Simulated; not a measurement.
### Question
Na (bcc (W type), Im-3m) is relaxed with the unnamed program at the PBE+D3(BJ) level (PAW). What lattice parameters of the conventional cell result?

### Answer
a = 4.081 Å.

Measured, for comparison: a (Å) 4.214 [static lattice; 0 K; as given in Daniel Mejia-Rodriguez, S. B. Trickey, Physical review. B. (2018), arXiv:1807.09216] against 4.081. The calculation is for a static lattice.

The PBE+D3(BJ) relaxation kept the symmetry of its start. The pairwise dispersion correction was not fitted to metals.

Potentials: the later of the program's two PAW sets.
